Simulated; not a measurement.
# NaC (doublet): wB97M-V, B2PLYP, RPA-PBE over vertical spin and charge gaps, aug-cc-pVDZ

How well do these functionals follow the top wave-function level for NaC (doublet) over vertical spin and charge gaps?

The runs use an electronic-structure code, Gaussian basis; aug-cc-pVDZ, all electrons in the functionals, frozen cores in the correlation of double hybrids and RPA.

To be run: wB97M-V, B2PLYP, RPA-PBE, at charge 0, doublet; charge -1, singlet; charge -1, triplet; charge 0, quartet; charge 1, singlet; charge 1, triplet.

30 further runs of the same task are left out: 13 for a known fault of the program, 4 that didn't finish, 13 set aside as unsound or not needed.

## 1. What is computed

The geometry is a PBE0/def2-TZVP stationary point (not a proven minimum).

2 atoms, charge 0, spin multiplicity 2.

Atoms are counted from 1 here; the program's logs count them from 0.

Bond lengths: C1–Na2 2.281 Å.

No dispersion term is added; wB97M-V holds VV10 nonlocal correlation.

The geometry shown and the zero of energy belong to the point charge 0, doublet. The yardstick, FCI, and other wave-function levels (R restricted, U unrestricted, valence and pair active spaces) come from earlier runs.

## 2. wB97M-V, charge 0, doublet

Input file in.yaml:

```yaml
crystal:
  periodic: [false, false, false]
  atoms:
    - {symbol: C, position_ang: [0.000000, 0.000000, 0.000000]}
    - {symbol: Na, position_ang: [0.000000, 0.000000, 2.280800]}
basis:
  gaussian: {orbitals: aug-cc-pVDZ}
magnetization: {spin_polarized: true, initial_magnetization: 1}
hamiltonian: {xc: {name: wB97M-V}}
output: {forces: true, orbitals: {seedname: orbitals}}
```

On the command line:

```sh
dft run in.yaml --threads 1 --pin off --events-out ev --progress --plain --max-ram 2393MiB
```

The log of the run (excerpt; [...] marks lines left out):

```text
Functional definition: wB97M-V
  name "wB97M-V"
  cite "Mardirossian & Head-Gordon, J. Chem. Phys. 144, 214110 (2016) doi:10.1063/1.4952647"
  cite "Becke, J. Chem. Phys. 107, 8554 (1997) doi:10.1063/1.475007"
  cite "Vydrov & Van Voorhis, J. Chem. Phys. 133, 244103 (2010) doi:10.1063/1.3521275"
  # Of w^i u^j: cxij and so on, Table III.
[...]
  gx(w, u) = 1 - cx + cx01*u + cx10*w
  gss(w, u) = css00 + css04*u^4 + css10*w + css20*w^2 + css43*w^4*u^3
  gos(w, u) = cos00 + cos10*w + (cos20 + cos21*u)*w^2 + (cos60 + cos61*u)*w^6
[...]
      + integral(e_c_pw_mod_opposite_spin*gos(b97_w_opposite, b97_u_opposite)) + vv10(b, c)
493 factors; integrals over basis functions are off by at most 4.6e-4 eV
264 factors; integrals over basis functions are off by at most 3.8e-5 eV
[...]
mean field -5446.05517601 eV, -200.1388362496 hartree, gradient 2.6e-6 eV, S^2 1.637546; 8 other end points of the search recorded, 0 dependent functions left out
[...]
reference -5446.05522512 eV, -200.1388380542 hartree; 9, 8 occupied and 41, 42 virtual orbitals, 493 factors
Total energy: -5446.05522512 eV, -200.1388380542 hartree
Atom 0 at     0.000000     0.000000     0.000000 Å, force    -0.000000     0.000000    -0.213317 eV/Å
Atom 1 at     0.000000     0.000000     2.280800 Å, force    -0.000000    -0.000000     0.213317 eV/Å
Dipole moment:    -0.000000     0.028274     1.555169 e Å
```

It took 31 s on 1 thread of Arm Neoverse V1, shared host.

From the report: ⟨S²⟩ of the determinant 1.638 (pure doublet: 0.75). The determinant is far from a pure spin state, so its energy mixes those of several spin states (harmless only where they are near-degenerate, as at dissociation).

## 3. wB97M-V, charge -1, singlet

in.yaml: that of step 2 with these lines changed.

```diff
@@ -7,3 +7,4 @@
   gaussian: {orbitals: aug-cc-pVDZ}
-magnetization: {spin_polarized: true, initial_magnetization: 1}
+total_charge: -1
+magnetization: {spin_polarized: true, initial_magnetization: 0}
 hamiltonian: {xc: {name: wB97M-V}}
```

The command is unchanged.

The log of the run (excerpt; [...] marks lines left out):

```text
Functional definition: wB97M-V
  name "wB97M-V"
  cite "Mardirossian & Head-Gordon, J. Chem. Phys. 144, 214110 (2016) doi:10.1063/1.4952647"
  cite "Becke, J. Chem. Phys. 107, 8554 (1997) doi:10.1063/1.475007"
  cite "Vydrov & Van Voorhis, J. Chem. Phys. 133, 244103 (2010) doi:10.1063/1.3521275"
  # Of w^i u^j: cxij and so on, Table III.
[...]
  gx(w, u) = 1 - cx + cx01*u + cx10*w
  gss(w, u) = css00 + css04*u^4 + css10*w + css20*w^2 + css43*w^4*u^3
  gos(w, u) = cos00 + cos10*w + (cos20 + cos21*u)*w^2 + (cos60 + cos61*u)*w^6
[...]
      + integral(e_c_pw_mod_opposite_spin*gos(b97_w_opposite, b97_u_opposite)) + vv10(b, c)
493 factors; integrals over basis functions are off by at most 4.6e-4 eV
264 factors; integrals over basis functions are off by at most 3.8e-5 eV
[...]
mean field -5446.56786580 eV, -200.1576772520 hartree, gradient 3.7e-7 eV, S^2 1.858219; 14 other end points of the search recorded, 0 dependent functions left out
[...]
reference -5446.56773572 eV, -200.1576724714 hartree; 9, 9 occupied and 41, 41 virtual orbitals, 493 factors
Total energy: -5446.56773572 eV, -200.1576724714 hartree
Atom 0 at     0.000000     0.000000     0.000000 Å, force    -0.000000     0.000000    -0.506392 eV/Å
Atom 1 at     0.000000     0.000000     2.280800 Å, force    -0.000000     0.000000     0.506392 eV/Å
Dipole moment:     0.000000    -0.000000    -0.274386 e Å
```

Wall time 78 s (1 thread of Arm Neoverse V1, shared host); peak memory 0.25 GiB.

From the report: ⟨S²⟩ of the determinant 1.858 (pure singlet: 0.00). The determinant is far from a pure spin state, so its energy mixes those of several spin states (harmless only where they are near-degenerate, as at dissociation).

From charge 0, doublet: -49.4 kJ/mol.

## 4. wB97M-V, charge -1, triplet

in.yaml: that of step 3 with these lines changed.

```diff
@@ -8,3 +8,3 @@
 total_charge: -1
-magnetization: {spin_polarized: true, initial_magnetization: 0}
+magnetization: {spin_polarized: true, initial_magnetization: 2}
 hamiltonian: {xc: {name: wB97M-V}}
```

Launched as before.

The log of the run (excerpt; [...] marks lines left out):

```text
Functional definition: wB97M-V
  name "wB97M-V"
  cite "Mardirossian & Head-Gordon, J. Chem. Phys. 144, 214110 (2016) doi:10.1063/1.4952647"
  cite "Becke, J. Chem. Phys. 107, 8554 (1997) doi:10.1063/1.475007"
  cite "Vydrov & Van Voorhis, J. Chem. Phys. 133, 244103 (2010) doi:10.1063/1.3521275"
  # Of w^i u^j: cxij and so on, Table III.
[...]
  gx(w, u) = 1 - cx + cx01*u + cx10*w
  gss(w, u) = css00 + css04*u^4 + css10*w + css20*w^2 + css43*w^4*u^3
  gos(w, u) = cos00 + cos10*w + (cos20 + cos21*u)*w^2 + (cos60 + cos61*u)*w^6
[...]
      + integral(e_c_pw_mod_opposite_spin*gos(b97_w_opposite, b97_u_opposite)) + vv10(b, c)
493 factors; integrals over basis functions are off by at most 4.6e-4 eV
264 factors; integrals over basis functions are off by at most 3.8e-5 eV
[...]
mean field -5447.53348294 eV, -200.1931630274 hartree, gradient 1.5e-5 eV, S^2 2.899565; 6 other end points of the search recorded, 0 dependent functions left out
[...]
reference -5447.53335447 eV, -200.1931583060 hartree; 10, 8 occupied and 40, 42 virtual orbitals, 493 factors
Total energy: -5447.53335447 eV, -200.1931583060 hartree
Atom 0 at     0.000000     0.000000     0.000000 Å, force    -0.000000     0.000000    -0.461570 eV/Å
Atom 1 at     0.000000     0.000000     2.280800 Å, force    -0.000000     0.000000     0.461570 eV/Å
Dipole moment:    -0.000000    -0.000000    -0.417912 e Å
```

It took 26 s on 1 thread of Arm Neoverse V1, shared host.

From the report: ⟨S²⟩ of the determinant 2.900 (pure triplet: 2.00). The determinant is far from a pure spin state, so its energy mixes those of several spin states (harmless only where they are near-degenerate, as at dissociation).

From charge 0, doublet: -142.6 kJ/mol.

## 5. wB97M-V, charge 0, quartet

Input file in.yaml:

```yaml
crystal:
  periodic: [false, false, false]
  atoms:
    - {symbol: C, position_ang: [0.000000, 0.000000, 0.000000]}
    - {symbol: Na, position_ang: [0.000000, 0.000000, 2.280800]}
basis:
  gaussian: {orbitals: aug-cc-pVDZ}
magnetization: {spin_polarized: true, initial_magnetization: 3}
hamiltonian: {xc: {name: wB97M-V}}
output: {orbitals: {seedname: orbitals}}
```

The command is unchanged.

The log of the run (excerpt; [...] marks lines left out):

```text
Functional definition: wB97M-V
  name "wB97M-V"
  cite "Mardirossian & Head-Gordon, J. Chem. Phys. 144, 214110 (2016) doi:10.1063/1.4952647"
  cite "Becke, J. Chem. Phys. 107, 8554 (1997) doi:10.1063/1.475007"
  cite "Vydrov & Van Voorhis, J. Chem. Phys. 133, 244103 (2010) doi:10.1063/1.3521275"
  # Of w^i u^j: cxij and so on, Table III.
[...]
  gx(w, u) = 1 - cx + cx01*u + cx10*w
  gss(w, u) = css00 + css04*u^4 + css10*w + css20*w^2 + css43*w^4*u^3
  gos(w, u) = cos00 + cos10*w + (cos20 + cos21*u)*w^2 + (cos60 + cos61*u)*w^6
[...]
      + integral(e_c_pw_mod_opposite_spin*gos(b97_w_opposite, b97_u_opposite)) + vv10(b, c)
529 factors; their error is unknown
264 factors; integrals over basis functions are off by at most 3.8e-5 eV
[...]
mean field -5446.95850560 eV, -200.1720329996 hartree, gradient 2.0e-5 eV, S^2 3.751787; 0 other end points of the search recorded, 0 dependent functions left out
reference -5446.95855217 eV, -200.1720347110 hartree; 10, 7 occupied and 40, 43 virtual orbitals, 529 factors
Total energy: -5446.95855217 eV, -200.1720347110 hartree
```

Wall time 10 s (1 thread of Arm Neoverse V1, shared host).

From the report: ⟨S²⟩ of the determinant 3.752 (pure quartet: 3.75).

From charge 0, doublet: -87.2 kJ/mol.

## 6. wB97M-V, charge 1, singlet

Input file in.yaml:

```yaml
crystal:
  periodic: [false, false, false]
  atoms:
    - {symbol: C, position_ang: [0.000000, 0.000000, 0.000000]}
    - {symbol: Na, position_ang: [0.000000, 0.000000, 2.280800]}
basis:
  gaussian: {orbitals: aug-cc-pVDZ}
total_charge: 1
magnetization: {spin_polarized: true, initial_magnetization: 0}
hamiltonian: {xc: {name: wB97M-V}}
output: {forces: true, orbitals: {seedname: orbitals}}
```

Same command.

The log of the run (excerpt; [...] marks lines left out):

```text
Functional definition: wB97M-V
  name "wB97M-V"
  cite "Mardirossian & Head-Gordon, J. Chem. Phys. 144, 214110 (2016) doi:10.1063/1.4952647"
  cite "Becke, J. Chem. Phys. 107, 8554 (1997) doi:10.1063/1.475007"
  cite "Vydrov & Van Voorhis, J. Chem. Phys. 133, 244103 (2010) doi:10.1063/1.3521275"
  # Of w^i u^j: cxij and so on, Table III.
[...]
  gx(w, u) = 1 - cx + cx01*u + cx10*w
  gss(w, u) = css00 + css04*u^4 + css10*w + css20*w^2 + css43*w^4*u^3
  gos(w, u) = cos00 + cos10*w + (cos20 + cos21*u)*w^2 + (cos60 + cos61*u)*w^6
[...]
      + integral(e_c_pw_mod_opposite_spin*gos(b97_w_opposite, b97_u_opposite)) + vv10(b, c)
493 factors; integrals over basis functions are off by at most 4.6e-4 eV
264 factors; integrals over basis functions are off by at most 3.8e-5 eV
[...]
mean field -5439.27774812 eV, -199.8897703686 hartree, gradient 3.5e-7 eV, S^2 0.957839; 5 other end points of the search recorded, 0 dependent functions left out
[...]
reference -5439.27780342 eV, -199.8897724007 hartree; 8, 8 occupied and 42, 42 virtual orbitals, 493 factors
Total energy: -5439.27780342 eV, -199.8897724007 hartree
Atom 0 at     0.000000     0.000000     0.000000 Å, force    -0.000000    -0.000000    -1.310908 eV/Å
Atom 1 at     0.000000     0.000000     2.280800 Å, force     0.000000     0.000000     1.310908 eV/Å
Dipole moment:    -0.000000     0.000000     0.560985 e Å
```

Run time: 26 s. Hardware: 1 thread of Arm Neoverse V1, shared host.

From the report: ⟨S²⟩ of the determinant 0.958 (pure singlet: 0.00). The determinant is far from a pure spin state, so its energy mixes those of several spin states (harmless only where they are near-degenerate, as at dissociation).

From charge 0, doublet: +653.9 kJ/mol.

## 7. wB97M-V, charge 1, triplet

in.yaml: that of step 6 with these lines changed.

```diff
@@ -8,4 +8,4 @@
 total_charge: 1
-magnetization: {spin_polarized: true, initial_magnetization: 0}
+magnetization: {spin_polarized: true, initial_magnetization: 2}
 hamiltonian: {xc: {name: wB97M-V}}
-output: {forces: true, orbitals: {seedname: orbitals}}
+output: {orbitals: {seedname: orbitals}}
```

Same command.

The log of the run (excerpt; [...] marks lines left out):

```text
Functional definition: wB97M-V
  name "wB97M-V"
  cite "Mardirossian & Head-Gordon, J. Chem. Phys. 144, 214110 (2016) doi:10.1063/1.4952647"
  cite "Becke, J. Chem. Phys. 107, 8554 (1997) doi:10.1063/1.475007"
  cite "Vydrov & Van Voorhis, J. Chem. Phys. 133, 244103 (2010) doi:10.1063/1.3521275"
  # Of w^i u^j: cxij and so on, Table III.
[...]
  gx(w, u) = 1 - cx + cx01*u + cx10*w
  gss(w, u) = css00 + css04*u^4 + css10*w + css20*w^2 + css43*w^4*u^3
  gos(w, u) = cos00 + cos10*w + (cos20 + cos21*u)*w^2 + (cos60 + cos61*u)*w^6
[...]
      + integral(e_c_pw_mod_opposite_spin*gos(b97_w_opposite, b97_u_opposite)) + vv10(b, c)
529 factors; their error is unknown
264 factors; integrals over basis functions are off by at most 3.8e-5 eV
[...]
mean field -5439.92258561 eV, -199.9134677092 hartree, gradient 1.6e-6 eV, S^2 2.001923; 1 other end points of the search recorded, 0 dependent functions left out
reference -5439.92264043 eV, -199.9134697238 hartree; 9, 7 occupied and 41, 43 virtual orbitals, 529 factors
Total energy: -5439.92264043 eV, -199.9134697238 hartree
```

Wall time 15 s (1 thread of Arm Neoverse V1, shared host); peak memory 0.26 GiB.

From the report: ⟨S²⟩ of the determinant 2.002 (pure triplet: 2.00).

From charge 0, doublet: +591.7 kJ/mol.

## 8. B2PLYP, charge 0, doublet

Input file in.yaml:

```yaml
crystal:
  periodic: [false, false, false]
  atoms:
    - {symbol: C, position_ang: [0.000000, 0.000000, 0.000000]}
    - {symbol: Na, position_ang: [0.000000, 0.000000, 2.280800]}
basis:
  gaussian: {orbitals: aug-cc-pVDZ}
magnetization: {spin_polarized: true, initial_magnetization: 1}
hamiltonian: {xc: {name: B2PLYP}}
correlation: {electrons: outside_noble_gas}
```

Launched as before.

The log of the run (excerpt; [...] marks lines left out):

```text
Functional definition: B2PLYP
  name "B2PLYP"
  cite "Grimme, J. Chem. Phys. 124, 034108 (2006) doi:10.1063/1.2148954"
  cite "Becke, Phys. Rev. A 38, 3098 (1988) doi:10.1103/PhysRevA.38.3098"
  cite "Lee, Yang & Parr, Phys. Rev. B 37, 785 (1988) doi:10.1103/PhysRevB.37.785"
[...]
493 factors; integrals over basis functions are off by at most 4.6e-4 eV
[...]
mean field -5442.07041594 eV, -199.9923990180 hartree, gradient 2.3e-6 eV, S^2 1.713474; 7 other end points of the search recorded, 0 dependent functions left out
6 core orbitals not correlated: weight in the atoms' cores, before any rotation towards them, 1.000 or more for the frozen orbitals, at most 0.000 for the correlated occupied ones
reference -5442.07054209 eV, -199.9924036538 hartree; 3, 2 occupied and 41, 42 virtual orbitals, 493 factors
second order -2.64989398 eV of doubles, -0.00000000 eV of singles
Total energy: -5442.78601346 eV, -200.0186967419 hartree
```

Wall time 12 s (1 thread of Arm Neoverse V1, shared host).

From the report: ⟨S²⟩ of the determinant 1.713 (pure doublet: 0.75). The determinant is far from a pure spin state, so its energy mixes those of several spin states (harmless only where they are near-degenerate, as at dissociation).

## 9. B2PLYP, charge -1, singlet

in.yaml: that of step 8 with these lines changed.

```diff
@@ -7,3 +7,4 @@
   gaussian: {orbitals: aug-cc-pVDZ}
-magnetization: {spin_polarized: true, initial_magnetization: 1}
+total_charge: -1
+magnetization: {spin_polarized: true, initial_magnetization: 0}
 hamiltonian: {xc: {name: B2PLYP}}
```

Same command.

The log of the run (excerpt; [...] marks lines left out):

```text
Functional definition: B2PLYP
  name "B2PLYP"
  cite "Grimme, J. Chem. Phys. 124, 034108 (2006) doi:10.1063/1.2148954"
  cite "Becke, Phys. Rev. A 38, 3098 (1988) doi:10.1103/PhysRevA.38.3098"
  cite "Lee, Yang & Parr, Phys. Rev. B 37, 785 (1988) doi:10.1103/PhysRevB.37.785"
[...]
493 factors; integrals over basis functions are off by at most 4.6e-4 eV
[...]
mean field -5442.66856962 eV, -200.0143807604 hartree, gradient 3.0e-9 eV, S^2 1.938788; 21 other end points of the search recorded, 0 dependent functions left out
6 core orbitals not correlated: weight in the atoms' cores, before any rotation towards them, 1.000 or more for the frozen orbitals, at most 0.000 for the correlated occupied ones
reference -5442.66870097 eV, -200.0143855872 hartree; 3, 3 occupied and 41, 41 virtual orbitals, 493 factors
second order -2.70833950 eV of doubles, -0.00000000 eV of singles
Total energy: -5443.39995263 eV, -200.0412585902 hartree
```

Run time: 41 s. Hardware: 1 thread of Arm Neoverse V1, shared host.

From the report: ⟨S²⟩ of the determinant 1.939 (pure singlet: 0.00). The determinant is far from a pure spin state, so its energy mixes those of several spin states (harmless only where they are near-degenerate, as at dissociation).

From charge 0, doublet: -59.2 kJ/mol.

## 10. B2PLYP, charge -1, triplet

in.yaml: that of step 9 with these lines changed.

```diff
@@ -8,3 +8,3 @@
 total_charge: -1
-magnetization: {spin_polarized: true, initial_magnetization: 0}
+magnetization: {spin_polarized: true, initial_magnetization: 2}
 hamiltonian: {xc: {name: B2PLYP}}
```

Same command.

The log of the run (excerpt; [...] marks lines left out):

```text
Functional definition: B2PLYP
  name "B2PLYP"
  cite "Grimme, J. Chem. Phys. 124, 034108 (2006) doi:10.1063/1.2148954"
  cite "Becke, Phys. Rev. A 38, 3098 (1988) doi:10.1103/PhysRevA.38.3098"
  cite "Lee, Yang & Parr, Phys. Rev. B 37, 785 (1988) doi:10.1103/PhysRevB.37.785"
[...]
493 factors; integrals over basis functions are off by at most 4.6e-4 eV
[...]
mean field -5443.37076653 eV, -200.0401860209 hartree, gradient 3.5e-6 eV, S^2 2.944564; 13 other end points of the search recorded, 0 dependent functions left out
6 core orbitals not correlated: weight in the atoms' cores, before any rotation towards them, 1.000 or more for the frozen orbitals, at most 0.000 for the correlated occupied ones
reference -5443.37090615 eV, -200.0401911518 hartree; 4, 2 occupied and 40, 42 virtual orbitals, 493 factors
second order -2.75835852 eV of doubles, -0.00000000 eV of singles
Total energy: -5444.11566295 eV, -200.0675604594 hartree
```

Run time: 14 s. Hardware: 1 thread of Arm Neoverse V1, shared host.

From the report: ⟨S²⟩ of the determinant 2.945 (pure triplet: 2.00). The determinant is far from a pure spin state, so its energy mixes those of several spin states (harmless only where they are near-degenerate, as at dissociation).

From charge 0, doublet: -128.3 kJ/mol.

## 11. B2PLYP, charge 0, quartet

in.yaml: that of step 10 with these lines changed.

```diff
@@ -7,4 +7,3 @@
   gaussian: {orbitals: aug-cc-pVDZ}
-total_charge: -1
-magnetization: {spin_polarized: true, initial_magnetization: 2}
+magnetization: {spin_polarized: true, initial_magnetization: 3}
 hamiltonian: {xc: {name: B2PLYP}}
```

Launched as before.

The log of the run (excerpt; [...] marks lines left out):

```text
Functional definition: B2PLYP
  name "B2PLYP"
  cite "Grimme, J. Chem. Phys. 124, 034108 (2006) doi:10.1063/1.2148954"
  cite "Becke, Phys. Rev. A 38, 3098 (1988) doi:10.1103/PhysRevA.38.3098"
  cite "Lee, Yang & Parr, Phys. Rev. B 37, 785 (1988) doi:10.1103/PhysRevB.37.785"
[...]
493 factors; integrals over basis functions are off by at most 4.6e-4 eV
[...]
mean field -5442.71371465 eV, -200.0160398094 hartree, gradient 1.8e-6 eV, S^2 3.753732; 2 other end points of the search recorded, 0 dependent functions left out
6 core orbitals not correlated: weight in the atoms' cores, before any rotation towards them, 1.000 or more for the frozen orbitals, at most 0.000 for the correlated occupied ones
reference -5442.71384131 eV, -200.0160444640 hartree; 4, 1 occupied and 40, 43 virtual orbitals, 493 factors
second order -2.68121388 eV of doubles, -0.00000000 eV of singles
Total energy: -5443.43776905 eV, -200.0426483181 hartree
```

Run time: 3.5 s. Hardware: 1 thread of Arm Neoverse V1, shared host.

From the report: ⟨S²⟩ of the determinant 3.754 (pure quartet: 3.75).

From charge 0, doublet: -62.9 kJ/mol.

## 12. B2PLYP, charge 1, singlet

in.yaml: that of step 11 with these lines changed.

```diff
@@ -7,3 +7,4 @@
   gaussian: {orbitals: aug-cc-pVDZ}
-magnetization: {spin_polarized: true, initial_magnetization: 3}
+total_charge: 1
+magnetization: {spin_polarized: true, initial_magnetization: 0}
 hamiltonian: {xc: {name: B2PLYP}}
```

Same command.

The log of the run (excerpt; [...] marks lines left out):

```text
Functional definition: B2PLYP
  name "B2PLYP"
  cite "Grimme, J. Chem. Phys. 124, 034108 (2006) doi:10.1063/1.2148954"
  cite "Becke, Phys. Rev. A 38, 3098 (1988) doi:10.1103/PhysRevA.38.3098"
  cite "Lee, Yang & Parr, Phys. Rev. B 37, 785 (1988) doi:10.1103/PhysRevB.37.785"
[...]
493 factors; integrals over basis functions are off by at most 4.6e-4 eV
[...]
mean field -5435.59333796 eV, -199.7543707925 hartree, gradient 2.0e-6 eV, S^2 0.991959; 8 other end points of the search recorded, 0 dependent functions left out
6 core orbitals not correlated: weight in the atoms' cores, before any rotation towards them, 1.000 or more for the frozen orbitals, at most 0.000 for the correlated occupied ones
reference -5435.59346963 eV, -199.7543756313 hartree; 2, 2 occupied and 42, 42 virtual orbitals, 493 factors
second order -1.74315302 eV of doubles, -0.00000000 eV of singles
Total energy: -5436.06412095 eV, -199.7716717481 hartree
```

Wall time 7 s (1 thread of Arm Neoverse V1, shared host).

From the report: ⟨S²⟩ of the determinant 0.992 (pure singlet: 0.00). The determinant is far from a pure spin state, so its energy mixes those of several spin states (harmless only where they are near-degenerate, as at dissociation).

From charge 0, doublet: +648.6 kJ/mol.

[end of part 1 of 2]
